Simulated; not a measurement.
With PBEsol in a plane-wave PAW code, Co in the hcp (Mg type) structure (P6_3/mmc) relaxes to a = 2.456 Å, c = 3.968 Å. Co has 12 nearest neighbours from 2.44 Å (anticuboctahedral).

Electronic character: metallic (no gap). The magnetic state found is ferromagnetic. The net moment is 1.56 μB per atom.

The bulk modulus is 243 GPa. The relaxed-ion elastic constants in GPa are C11 = 412, C12 = 192, C13 = 130, C33 = 462, C44 = 109. The elastic constants imply a Debye temperature near 542 K.

Measured, for comparison: V (Å³/atom) 10.96 [static lattice; 0 K; as given in K. Lejaeghere, V. Van Speybroeck, G. Van Oost et al., Critical reviews in solid state and materials sciences (2013), arXiv:1204.2733] against 10.36; B₀ (GPa) 193 [static lattice; 0 K; as given in Vázquez-Parga, Fernández-Martínez, Viñes, J. Chem. Theory Comput. (2023), doi:10.1021/acs.jctc.3c00612] against 243; C11 (GPa) 306 [temperature not stated; as given in Gerd Steinle-Neumann, Lars Stixrude, Ronald E. Cohen, Physical review. B, Condensed matter (1999), arXiv:cond-mat/9904431] against 412. The calculation is for a static lattice.

Symmetry was held in the PBEsol relaxation. Spin order of the final state: ferromagnetic, chosen from 5 collinear starts compared on coarse meshes (ties went to the first, and starts can fall back to one state), not a proven ground state. Textbook magnetic order: ferromagnetic. As this level gives no gap, shear constants depend on the k-mesh and smearing (Fermi–Dirac, 0.1 eV here). Axis ratios of metals converge slowly with the k-mesh, so a and c are less sure than the volume. On the denser mesh and wider smearing of the elastic run this cell carries a stress of 0.5 GPa.

Potentials: the earlier of the program's two PAW sets. The files were generated under PBE; for other functionals the program regenerates the frozen cores, and for LDA and PBEsol the local potential too.
